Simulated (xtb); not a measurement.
xtb input (GFN2-xTB):

```bash
xtb mol.xyz --gfn 2 --sp --chrg 1 --uhf 0
```
mol.xyz:
```
7

C     -0.00159204    -0.00021295    -0.45999677
C      0.00380641     0.00050915     1.09980700
F     -0.02191591     1.25327827    -0.84171461
F      1.09229255    -0.61076651    -0.84470792
F     -1.07911077    -0.64368004    -0.83717749
N      0.00772575     0.00103340     2.23224164
H      0.01124075     0.00150357     3.24784744
```

Output:

```
           -------------------------------------------------
          |                Calculation Setup                |
           -------------------------------------------------

           -------------------------------------------------
          |                 G F N 2 - x T B                 |
           -------------------------------------------------

        Reference                      10.1021/acs.jctc.8b01176
      * Hamiltonian:
        H0-scaling (s, p, d)           1.850000    2.230000    2.230000
        zeta-weighting                 0.500000
      * Dispersion:
        s8                             2.700000
        a1                             0.520000
        a2                             5.000000
        s9                             5.000000
      * Repulsion:
        kExp                           1.500000    1.000000
        rExp                           1.000000
      * Coulomb:
        alpha                          2.000000
        third order                    shell-resolved
        anisotropic                    true
        a3                             3.000000
        a5                             4.000000
        cn-shift                       1.200000
        cn-exp                         4.000000
        max-rad                        5.000000

          ...................................................
          :                      SETUP                      :
          :.................................................:
          :  # basis functions                  25          :
          :  # atomic orbitals                  25          :
          :  # shells                           13          :
          :  # electrons                        34          :
          :  max. iterations                   250          :
          :  Hamiltonian                  GFN2-xTB          :
          :  restarted?                      false          :
          :  GBSA solvation                  false          :
          :  PC potential                    false          :
          :  electronic temp.          300.0000000     K    :
          :  accuracy                    1.0000000          :
          :  -> integral cutoff          0.2500000E+02      :
          :  -> integral neglect         0.1000000E-07      :
          :  -> SCF convergence          0.1000000E-05 Eh   :
          :  -> wf. convergence          0.1000000E-03 e    :
          :  Broyden damping             0.4000000          :
          :  net charge                          1          :
          :  unpaired electrons                  0          :
          ...................................................

 iter      E             dE          RMSdq      gap      omega  full diag
   1    -21.3217280 -0.213217E+02  0.926E+00    7.43       0.0  T
   2    -21.3873721 -0.656442E-01  0.652E+00    5.64       1.0  T
   3    -21.4895914 -0.102219E+00  0.336E+00    4.89       1.0  T
   4    -21.4979115 -0.832010E-02  0.890E-01    4.28       1.0  T
   5    -21.4994649 -0.155336E-02  0.160E-01    4.56       1.0  T
   6    -21.4995269 -0.620532E-04  0.541E-02    4.58       1.0  T
   7    -21.4995279 -0.959628E-06  0.171E-02    4.58       2.2  T
   8    -21.4995280 -0.921589E-07  0.310E-03    4.58      12.2  T
   9    -21.4995280  0.309336E-07  0.308E-03    4.58      12.3  T
  10    -21.4995280 -0.239422E-07  0.208E-03    4.58      18.2  T
  11    -21.4995280 -0.255012E-07  0.103E-04    4.58     367.9  T
  12    -21.4995280 -0.288622E-10  0.672E-05    4.58     562.5  T

   *** convergence criteria satisfied after 12 iterations ***

         #    Occupation            Energy/Eh            Energy/eV
      -------------------------------------------------------------
         1        2.0000           -1.1186642             -30.4404
       ...           ...                  ...                  ...
        11        2.0000           -0.8498720             -23.1262
        12        2.0000           -0.7750103             -21.0891
        13        2.0000           -0.7750103             -21.0891
        14        2.0000           -0.7637481             -20.7826
        15        2.0000           -0.7637481             -20.7826
        16        2.0000           -0.7626892             -20.7538
        17        2.0000           -0.7529428             -20.4886 (HOMO)
        18                         -0.5846634             -15.9095 (LUMO)
        19                         -0.5846634             -15.9095
        20                         -0.3834489             -10.4342
        21                         -0.1738478              -4.7306
        22                         -0.1255213              -3.4156
       ...                                ...                  ...
        25                          0.9362611              25.4770
      -------------------------------------------------------------
                  HL-Gap            0.1682794 Eh            4.5791 eV
             Fermi-level           -0.6688031 Eh          -18.1991 eV

 SCC (total)                   0 d,  0 h,  0 min,  0.003 sec
 SCC setup                      ...        0 min,  0.000 sec (  2.356%)
 Dispersion                     ...        0 min,  0.000 sec (  1.188%)
 classical contributions        ...        0 min,  0.000 sec (  0.555%)
 integral evaluation            ...        0 min,  0.000 sec ( 14.806%)
 iterations                     ...        0 min,  0.002 sec ( 53.261%)
 molecular gradient             ...        0 min,  0.001 sec ( 24.941%)
 printout                       ...        0 min,  0.000 sec (  2.657%)

         :::::::::::::::::::::::::::::::::::::::::::::::::::::
         ::                     SUMMARY                     ::
         :::::::::::::::::::::::::::::::::::::::::::::::::::::
         :: total energy             -21.318456861313 Eh    ::
         :: gradient norm              0.026046780732 Eh/a0 ::
         :: HOMO-LUMO gap              4.579114905481 eV    ::
         ::.................................................::
         :: SCC energy               -21.499527316781 Eh    ::
         :: -> isotropic ES            0.196962234061 Eh    ::
         :: -> anisotropic ES         -0.012242865680 Eh    ::
         :: -> anisotropic XC          0.004507551504 Eh    ::
         :: -> dispersion             -0.002641719603 Eh    ::
         :: repulsion energy           0.181070455468 Eh    ::
         :: add. restraining           0.000000000000 Eh    ::
         :: total charge               1.000000000000 e     ::
         :::::::::::::::::::::::::::::::::::::::::::::::::::::

           -------------------------------------------------
          |                Property Printout                |
           -------------------------------------------------

    * Orbital Energies and Occupations

         #    Occupation            Energy/Eh            Energy/eV
      -------------------------------------------------------------
         1        2.0000           -1.1186642             -30.4404
       ...           ...                  ...                  ...
         5        2.0000           -0.9621458             -26.1813
         6        2.0000           -0.8932830             -24.3075
         7        2.0000           -0.8779848             -23.8912
         8        2.0000           -0.8779848             -23.8912
         9        2.0000           -0.8774889             -23.8777
        10        2.0000           -0.8498720             -23.1262
        11        2.0000           -0.8498720             -23.1262
        12        2.0000           -0.7750103             -21.0891
        13        2.0000           -0.7750103             -21.0891
        14        2.0000           -0.7637481             -20.7826
Note: The following floating-point exceptions are signalling: IEEE_DENORMAL
normal termination of xtb
        15        2.0000           -0.7637481             -20.7826
        16        2.0000           -0.7626892             -20.7538
        17        2.0000           -0.7529428             -20.4886 (HOMO)
        18                         -0.5846634             -15.9095 (LUMO)
        19                         -0.5846634             -15.9095
        20                         -0.3834489             -10.4342
        21                         -0.1738478              -4.7306
        22                         -0.1255213              -3.4156
        23                         -0.0684814              -1.8635
        24                         -0.0684814              -1.8635
        25                          0.9362611              25.4770
      -------------------------------------------------------------
                  HL-Gap            0.1682794 Eh            4.5791 eV
             Fermi-level           -0.6688031 Eh          -18.1991 eV

     #   Z          covCN         q      C6AA      α(0)
     1   6 C        3.325     0.549    16.621     6.481
     2   6 C        1.892     0.211    26.158     8.260
     3   9 F        0.792    -0.098    10.236     3.779
     4   9 F        0.792    -0.098    10.236     3.779
     5   9 F        0.792    -0.098    10.236     3.779
     6   7 N        1.770     0.141    19.442     6.529
     7   1 H        0.860     0.395     0.489     1.096

 Mol. C6AA /au·bohr⁶  :        562.201033
 Mol. C8AA /au·bohr⁸  :      12415.379855
 Mol. α(0) /au        :         33.703314

Wiberg/Mayer (AO) data.
largest (>0.10) Wiberg bond orders for each atom

 ---------------------------------------------------------------------------
     #   Z sym  total        # sym  WBO       # sym  WBO       # sym  WBO
 ---------------------------------------------------------------------------
     1   6 C    3.906 --     5 F    1.006     3 F    1.006     4 F    1.006
                             2 C    0.864
     2   6 C    3.863 --     6 N    2.845     1 C    0.864
     3   9 F    1.191 --     1 C    1.006
     4   9 F    1.191 --     1 C    1.006
     5   9 F    1.191 --     1 C    1.006
     6   7 N    3.735 --     2 C    2.845     7 H    0.814
     7   1 H    0.844 --     6 N    0.814
 ---------------------------------------------------------------------------

Topologies differ in total number of bonds
Writing topology from bond orders to xtbtopo.mol

molecular dipole:
                 x           y           z       tot (Debye)
 q only:        0.012       0.002       3.444
   full:        0.012       0.002       3.611       9.179
molecular quadrupole (traceless):
                xx          xy          yy          xz          yz          zz
 q only:       -9.386       0.000      -9.386       0.097       0.013      18.772
  q+dip:      -11.185       0.000     -11.185       0.116       0.016      22.371
   full:      -10.035       0.000     -10.035       0.104       0.014      20.070

           -------------------------------------------------
          | TOTAL ENERGY              -21.318456861313 Eh   |
          | GRADIENT NORM               0.026046780732 Eh/α |
          | HOMO-LUMO GAP               4.579114905481 eV   |
           -------------------------------------------------

------------------------------------------------------------------------
------------------------------------------------------------------------
 total:
 SCF:
```

It need not be the lowest isomer of its formula.
